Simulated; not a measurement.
**MgF+ (singlet): correlated methods under varied settings at distance F1–Mg2 = 2.111 Å**

Aim: run MgF+ (singlet) at one geometry under a spread of methods and options, and see what each costs and gives.

Computed with an electronic-structure code, Gaussian basis. Level: the settings change from run to run.

41 further runs of the same task are left out: 22 for a known fault of the program, 15 that didn't finish, 4 set aside as unsound or not needed. Runs told in other sessions of the task aren't counted.

## (1) What is computed

The geometry derives from a PBE0/def2-TZVP stationary point (not a proven minimum). One bond is set to the value named and the two fragments are kept rigid.

2 atoms, charge 1, spin multiplicity 1.

Atoms are counted from 1 here; the program's logs count them from 0.

Bond lengths: F1–Mg2 2.111 Å.

## (2) HF/def2-SVPD

in.yaml reads:

```yaml
crystal:
  periodic: [false, false, false]
  atoms:
    - {symbol: F, position_ang: [0.000000, 0.000000, 0.000000]}
    - {symbol: Mg, position_ang: [0.000000, 0.000000, 2.111000]}
basis:
  gaussian: {orbitals: def2-SVPD}
total_charge: 1
magnetization: {spin_polarized: false}
hamiltonian: {xc: hf}
scf: {lower_state_search: full}
output: {orbitals: {seedname: orbitals}}
```

Command:

```sh
dft run in.yaml --threads 1 --pin off --events-out ev --progress --plain --max-ram 2393MiB
```

Log:

```text
Functional definition: HF
  name "HF"
  cite "Fock, Z. Phys. 61, 126 (1930) doi:10.1007/BF01340294"
  parent pbe
  exchange = exact_x
  correlation = 0
450 factors; their error is unknown
mean field evaluation 1: about -8114.5872 eV, gradient 8.1e1 eV
mean field evaluation 2: about -8102.8979 eV, gradient 1.1e2 eV
mean field evaluation 4: about -8125.5828 eV, gradient 8.4e-1 eV
mean field evaluation 8: about -8125.9692 eV, gradient 2.6e-1 eV
mean field -8125.96934564 eV, -298.6238654725 hartree, gradient 1.6e-5 eV, S^2 0.000000; 0 other end points of the search recorded, 0 dependent functions left out
reference -8125.96934564 eV, -298.6238654725 hartree; 10, 10 occupied and 34, 34 virtual orbitals, 450 factors
Total energy: -8125.96934564 eV, -298.6238654725 hartree
```

It took 0.15 s on 1 thread of AMD EPYC 7B13, shared host.

## (3) CASSCF(8,7)/cc-pVDZ

in.yaml reads:

```yaml
crystal:
  periodic: [false, false, false]
  atoms:
    - {symbol: F, position_ang: [0.000000, 0.000000, 0.000000]}
    - {symbol: Mg, position_ang: [0.000000, 0.000000, 2.111000]}
basis:
  gaussian: {orbitals: cc-pVDZ}
total_charge: 1
correlation: {active_space: {window: {electrons: 8, orbitals: 7}}}
scf: {lower_state_search: full}
```

The command is unchanged.

Log:

```text
Functional definition: HF
  name "HF"
  cite "Fock, Z. Phys. 61, 126 (1930) doi:10.1007/BF01340294"
  parent pbe
  exchange = exact_x
  correlation = 0
291 factors; integrals over basis functions are off by at most 8.8e-4 eV
mean field evaluation 1: about -8119.2477 eV, gradient 8.0e1 eV
mean field evaluation 2: about -8119.2506 eV, gradient 8.0e1 eV
mean field evaluation 4: about -8129.6820 eV, gradient 1.1e1 eV
mean field evaluation 8: about -8129.9170 eV, gradient 8.9e-2 eV
mean field -8129.91701641 eV, -298.7689396974 hartree, gradient 1.7e-6 eV, S^2 0.000000; 0 other end points of the search recorded, 0 dependent functions left out
reference -8129.91701641 eV, -298.7689396974 hartree; 10, 10 occupied and 22, 22 virtual orbitals, 291 factors
state -8132.86439625 eV, -298.8772539086 hartree
Total energy: -8132.86439625 eV, -298.8772539086 hartree
```

Wall time 1.2 s (1 thread of AMD EPYC 7B13, shared host).

From the report: 1,225 determinants; active occupations 2.00, 1.98, 1.98, 1.96, 0.04, 0.02, 0.02.

## (4) CCSDTQ on RHF/6-31G

in.yaml reads:

```yaml
crystal:
  periodic: [false, false, false]
  atoms:
    - {symbol: F, position_ang: [0.000000, 0.000000, 0.000000]}
    - {symbol: Mg, position_ang: [0.000000, 0.000000, 2.111000]}
basis:
  gaussian: {orbitals: 6-31G, fitting: {mean_field: def2-universal-jkfit}}
total_charge: 1
magnetization: {spin_polarized: false}
correlation: {method: ccsdtq, electrons: outside_noble_gas}
```

The command is unchanged.

Log:

```text
Functional definition: HF
  name "HF"
  cite "Fock, Z. Phys. 61, 126 (1930) doi:10.1007/BF01340294"
  parent pbe
  exchange = exact_x
  correlation = 0
189 factors; integrals over basis functions are off by at most 1.9e-2 eV
mean field evaluation 1: about -8118.4760 eV, gradient 8.0e1 eV
mean field evaluation 2: about -8100.3350 eV, gradient 1.2e2 eV
mean field evaluation 4: about -8128.8450 eV, gradient 1.1e0 eV
mean field evaluation 8: about -8128.8574 eV, gradient 4.6e-7 eV
mean field -8128.85741342 eV, -298.7300000056 hartree, gradient 4.6e-7 eV, S^2 0.000000; 0 other end points of the search recorded, 0 dependent functions left out
6 core orbitals not correlated: weight in the atoms' cores, before any rotation towards them, 1.000 or more for the frozen orbitals, at most 0.000 for the correlated occupied ones
reference -8128.85741342 eV, -298.7300000056 hartree; 4, 4 occupied and 12, 12 virtual orbitals, 189 factors
second order -4.05442130 eV of doubles, -0.00000000 eV of singles
cycle   1  -3.72008961 eV  change    3.3e-1 eV  update   1.4e-1
cycle   2  -3.97956514 eV  change   -2.6e-1 eV  update   1.3e-1
cycle   3  -4.07650876 eV  change   -9.7e-2 eV  update   5.4e-2
cycle   4  -4.13886569 eV  change   -6.2e-2 eV  update   5.4e-2
cycle   5  -4.12261733 eV  change    1.6e-2 eV  update   3.3e-2
cycle   6  -4.11955747 eV  change    3.1e-3 eV  update   5.3e-2
cycle   7  -4.12333927 eV  change   -3.8e-3 eV  update   3.8e-2
cycle   8  -4.12417840 eV  change   -8.4e-4 eV  update   1.9e-2
cycle   9  -4.12446438 eV  change   -2.9e-4 eV  update   1.0e-2
cycle  10  -4.12343262 eV  change    1.0e-3 eV  update   5.4e-3
cycle  11  -4.12357346 eV  change   -1.4e-4 eV  update   4.7e-3
cycle  12  -4.12361184 eV  change   -3.8e-5 eV  update   1.6e-3
cycle  13  -4.12369326 eV  change   -8.1e-5 eV  update   1.3e-3
cycle  14  -4.12362041 eV  change    7.3e-5 eV  update   7.3e-4
cycle  15  -4.12364106 eV  change   -2.1e-5 eV  update   2.3e-4
cycle  16  -4.12366220 eV  change   -2.1e-5 eV  update   3.1e-4
cycle  17  -4.12367350 eV  change   -1.1e-5 eV  update   9.7e-5
cycle  18  -4.12367718 eV  change   -3.7e-6 eV  update   3.8e-5
cycle  19  -4.12367932 eV  change   -2.1e-6 eV  update   5.0e-5
cycle  20  -4.12368050 eV  change   -1.2e-6 eV  update   2.3e-5
cycle  21  -4.12368133 eV  change   -8.3e-7 eV  update   7.7e-6
cycle  22  -4.12368155 eV  change   -2.2e-7 eV  update   1.2e-5
cycle  23  -4.12368148 eV  change    6.8e-8 eV  update   2.1e-6
cycle  24  -4.12368159 eV  change   -1.1e-7 eV  update   1.9e-6
cycle  25  -4.12368155 eV  change    4.3e-8 eV  update   1.2e-6
cycle  26  -4.12368155 eV  change  -7.5e-10 eV  update   8.8e-7
Total energy: -8132.98109497 eV, -298.8815425075 hartree
```

It took 4.4 s on 1 thread of AMD EPYC 7B13, shared host.

From the report: correlation -4.1237 eV; T1 0.039; largest double amplitude 0.07.

## (5) CCSD(T)/cc-pVDZ

in.yaml reads:

```yaml
crystal:
  periodic: [false, false, false]
  atoms:
    - {symbol: F, position_ang: [0.000000, 0.000000, 0.000000]}
    - {symbol: Mg, position_ang: [0.000000, 0.000000, 2.111000]}
basis:
  gaussian: {orbitals: cc-pVDZ}
total_charge: 1
magnetization: {spin_polarized: false}
hamiltonian: {xc: {name: B3LYP}}
correlation: {method: ccsd_t, electrons: all, diis_vectors: 2}
accuracy: high
scf: {lower_state_search: full}
output: {forces: true}
```

Same command.

Log:

```text
Functional definition: B3LYP
  name "B3LYP"
  cite "Stephens, Devlin, Chabalowski & Frisch, J. Phys. Chem. 98, 11623 (1994) doi:10.1021/j100096a001"
  cite "Becke, Phys. Rev. A 38, 3098 (1988) doi:10.1103/PhysRevA.38.3098"
  cite "Lee, Yang & Parr, Phys. Rev. B 37, 785 (1988) doi:10.1103/PhysRevB.37.785"
  cite "Vosko, Wilk & Nusair, Can. J. Phys. 58, 1200 (1980) doi:10.1139/p80-159"
  parameter a0 = 0.2
  parameter ax = 0.72
  parameter ac = 0.81
  exchange = (1 - a0 - ax)*slater_x + ax*b88_x + a0*exact_x
  correlation = (1 - ac)*vwn_rpa_c + ac*lyp_c
572 factors; integrals over basis functions are off by at most 2.9e-9 eV
mean field evaluation 1: about -8134.0895 eV, gradient 1.1e2 eV
mean field evaluation 2: about -8134.0840 eV, gradient 1.1e2 eV
mean field evaluation 4: about -8145.0792 eV, gradient 6.6e1 eV
mean field evaluation 8: about -8153.6180 eV, gradient 8.1e-1 eV
mean field evaluation 16: about -8153.6112 eV, gradient 2.0e-6 eV
mean field evaluation 32: about -8046.9372 eV, gradient 5.9e1 eV
mean field -8153.61117305 eV, -299.6396838934 hartree, gradient 6.0e-9 eV, S^2 0.000000; 0 other end points of the search recorded, 0 dependent functions left out
reference -8129.45345615 eV, -298.7519041722 hartree; 10, 10 occupied and 22, 22 virtual orbitals, 572 factors
second order -6.71064953 eV of doubles, -0.38463327 eV of singles
cycle   1  -5.91133354 eV  change     1.1e0 eV  update   1.9e-1
cycle   2  -6.37915624 eV  change   -4.7e-1 eV  update   1.7e-1
cycle   3  -6.43898796 eV  change   -6.0e-2 eV  update   1.0e-2
cycle   4  -6.44514862 eV  change   -6.2e-3 eV  update   7.8e-3
cycle   5  -6.46633421 eV  change   -2.1e-2 eV  update   4.0e-3
cycle   6  -6.45975801 eV  change    6.6e-3 eV  update   1.9e-3
cycle   7  -6.46284276 eV  change   -3.1e-3 eV  update   1.5e-3
cycle   8  -6.46215953 eV  change    6.8e-4 eV  update   6.2e-4
cycle   9  -6.46229168 eV  change   -1.3e-4 eV  update   5.4e-4
cycle  10  -6.46270106 eV  change   -4.1e-4 eV  update   2.4e-4
cycle  11  -6.46235945 eV  change    3.4e-4 eV  update   1.4e-4
cycle  12  -6.46242969 eV  change   -7.0e-5 eV  update   7.6e-5
cycle  13  -6.46240614 eV  change    2.4e-5 eV  update   3.7e-5
cycle  14  -6.46239859 eV  change    7.5e-6 eV  update   2.1e-5
cycle  15  -6.46241785 eV  change   -1.9e-5 eV  update   7.5e-6
cycle  16  -6.46240531 eV  change    1.3e-5 eV  update   5.7e-6
cycle  17  -6.46240840 eV  change   -3.1e-6 eV  update   2.2e-6
cycle  18  -6.46240772 eV  change    6.8e-7 eV  update   1.5e-6
cycle  19  -6.46240659 eV  change    1.1e-6 eV  update   7.7e-7
cycle  20  -6.46240772 eV  change   -1.1e-6 eV  update   4.6e-7
cycle  21  -6.46240714 eV  change    5.7e-7 eV  update   3.1e-7
cycle  22  -6.46240731 eV  change   -1.6e-7 eV  update   1.6e-7
cycle  23  -6.46240733 eV  change   -2.8e-8 eV  update   9.3e-8
cycle  24  -6.46240722 eV  change    1.1e-7 eV  update   5.9e-8
cycle  25  -6.46240608 eV  change    1.1e-6 eV  update   1.1e-7
cycle  26  -6.46240622 eV  change   -1.4e-7 eV  update   7.2e-8
cycle  27  -6.46240614 eV  change    8.3e-8 eV  update   3.0e-8
cycle  28  -6.46240614 eV  change   -4.5e-9 eV  update   2.6e-8
cycle  29  -6.46240616 eV  change   -2.0e-8 eV  update   1.3e-8
cycle  30  -6.46240616 eV  change   8.3e-10 eV  update   5.6e-9
cycle  31  -6.46240617 eV  change   -1.0e-8 eV  update   3.1e-9
cycle  32  -6.46240617 eV  change    3.4e-9 eV  update   1.6e-9
cycle  33  -6.46240617 eV  change   -1.9e-9 eV  update  6.5e-10
perturbative correction -0.19962671 eV, -0.0073361461 hartree
the calculation of the forces begins
Total energy: -8136.11548903 eV, -298.9967293647 hartree
Atom 0 at     0.000000     0.000000     0.000000 Å, force    -0.000000     0.000000     4.188794 eV/Å
Atom 1 at     0.000000     0.000000     2.111000 Å, force     0.000000    -0.000000    -4.188794 eV/Å
Dipole moment:     0.000000    -0.000000     2.206442 e Å
```

Wall time 3.8 s (1 thread of AMD EPYC 7B13, shared host).

From the report: correlation -6.6620 eV; T1 0.015; largest double amplitude 0.05. The orbitals are Kohn-Sham ones, so correlation energy and T1 don't compare with those on Hartree-Fock orbitals.

## (6) CCSD on UHF/cc-pVTZ-DK

in.yaml reads:

```yaml
crystal:
  periodic: [false, false, false]
  atoms:
    - {symbol: F, position_ang: [0.000000, 0.000000, 0.000000]}
    - {symbol: Mg, position_ang: [0.000000, 0.000000, 2.111000]}
basis:
  gaussian: {orbitals: cc-pVTZ-DK}
total_charge: 1
magnetization: {spin_polarized: true, initial_magnetization: 0}
correlation: {method: ccsd, electrons: outside_noble_gas}
```

The command is unchanged.

Log:

```text
Functional definition: HF
  name "HF"
  cite "Fock, Z. Phys. 61, 126 (1930) doi:10.1007/BF01340294"
  parent pbe
  exchange = exact_x
  correlation = 0
381 factors; integrals over basis functions are off by at most 1.3e-3 eV
mean field evaluation 1: about -8130.4323 eV, gradient 6.3e1 eV
mean field evaluation 2: about -8130.4357 eV, gradient 6.3e1 eV
mean field evaluation 4: about -8141.3284 eV, gradient 9.6e0 eV
mean field evaluation 8: about -8141.6830 eV, gradient 2.0e-3 eV
mean field evaluation 16: about -8141.6658 eV, gradient 2.3e-1 eV
mean field evaluation 32: about -8141.6559 eV, gradient 1.5e0 eV
mean field evaluation 64: about -8137.4185 eV, gradient 4.5e0 eV
mean field evaluation 96: about -8140.6036 eV, gradient 2.6e0 eV
mean field evaluation 128: about -8140.6673 eV, gradient 1.7e-1 eV
mean field evaluation 160: about -8136.8078 eV, gradient 4.6e-1 eV
mean field evaluation 192: about -8136.1275 eV, gradient 8.1e-4 eV
mean field evaluation 224: about -8136.0429 eV, gradient 1.3e1 eV
mean field evaluation 256: about -8132.8555 eV, gradient 4.0e0 eV
mean field evaluation 288: about -8132.6808 eV, gradient 3.2e-1 eV
mean field evaluation 320: about -8131.8029 eV, gradient 6.8e-4 eV
mean field evaluation 352: about -8131.4738 eV, gradient 1.3e-2 eV
mean field evaluation 384: about -8128.4176 eV, gradient 2.5e-3 eV
mean field evaluation 416: about -8127.8318 eV, gradient 7.4e-4 eV
mean field evaluation 448: about -8141.6830 eV, gradient 8.7e-4 eV
mean field evaluation 480: about -8139.8178 eV, gradient 1.5e1 eV
mean field -8141.68304376 eV, -299.2013332272 hartree, gradient 8.3e-6 eV, S^2 0.000000; 6 other end points of the search recorded, 0 dependent functions left out
determinant -8141.68304376 eV, -299.2013332272 hartree, with singles and doubles -8149.41005940 eV, -299.4852958145 hartree
determinant -8140.66779098 eV, -299.1640233758 hartree, with singles and doubles -8146.50293837 eV, -299.3784610873 hartree
6 core orbitals not correlated: weight in the atoms' cores, before any rotation towards them, 1.000 or more for the frozen orbitals, at most 0.000 for the correlated occupied ones
reference -8141.68304376 eV, -299.2013332272 hartree; 4, 4 occupied and 54, 54 virtual orbitals, 381 factors
second order -7.90056024 eV of doubles, -0.00000000 eV of singles
cycle   1  -7.70311963 eV  change   -9.2e-1 eV  update   3.9e-2
cycle   2  -7.74376972 eV  change   -4.1e-2 eV  update   1.7e-2
cycle   3  -7.74668590 eV  change   -2.9e-3 eV  update   1.2e-2
cycle   4  -7.74762884 eV  change   -9.4e-4 eV  update   5.3e-3
cycle   5  -7.74781176 eV  change   -1.8e-4 eV  update   2.3e-3
cycle   6  -7.74766147 eV  change    1.5e-4 eV  update   1.1e-3
cycle   7  -7.74769340 eV  change   -3.2e-5 eV  update   6.5e-4
cycle   8  -7.74778065 eV  change   -8.7e-5 eV  update   3.4e-4
cycle   9  -7.74775447 eV  change    2.6e-5 eV  update   1.5e-4
cycle  10  -7.74771713 eV  change    3.7e-5 eV  update   6.9e-5
cycle  11  -7.74768941 eV  change    2.8e-5 eV  update   2.8e-5
cycle  12  -7.74768753 eV  change    1.9e-6 eV  update   1.4e-5
cycle  13  -7.74768287 eV  change    4.7e-6 eV  update   8.3e-6
Total energy: -8149.43072663 eV, -299.4860553210 hartree
Relativity: scalar
```

Wall time 4.1 s (1 thread of AMD EPYC 7B13, shared host).

From the report: ⟨S²⟩ of the determinant 0.000 (pure singlet: 0.00); correlation -7.7477 eV; T1 0.028; largest double amplitude 0.03.

(Part 1 of 2 ends here.)
